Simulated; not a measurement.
System: pyrite PtSb2. Method: rVV10 (plane waves, PAW).

Run with plane-wave cutoff 520 eV, 6×6×6 k mesh, Fermi–Dirac smearing 0.01 eV, scalar-relativistic PAW data made under PBE.

Computed at the level's own relaxed cell.

Question: What does this level give for the volume per atom, bulk modulus B0, lattice constant a and pressure derivative B′ of the bulk modulus?

Answer: 
* **volume per atom**: 24.27 Å³/atom
* **bulk modulus B0**: 96.3 GPa
* **lattice constant a**: 6.628 Å
* **pressure derivative B′ of the bulk modulus**: 5.2

The run finds no gap.

Measured, for comparison: equilibrium volume per atom 22.26 Å³/atom, lattice constant a 6.44 Å (temperature not stated, not corrected to a static lattice; as tabulated in Saeed et al. (2013), arXiv:1402.4256). Computed (rounded) less measured: equilibrium volume per atom +9.0 %, lattice constant a +2.9 %.

Note: the gap of the solid is closed in this run; this level leaves the solid without a gap, although one is measured; the bulk modulus comes from volumes at which shape and atoms were relaxed.

Spin–orbit coupling is not included; it can open a gap where bands touch, and shift volumes and moduli.

The computed numbers hold no vibrational or temperature effects.

It cost roughly 28 core-minutes of CPU time.

The program is an electronic-structure code.
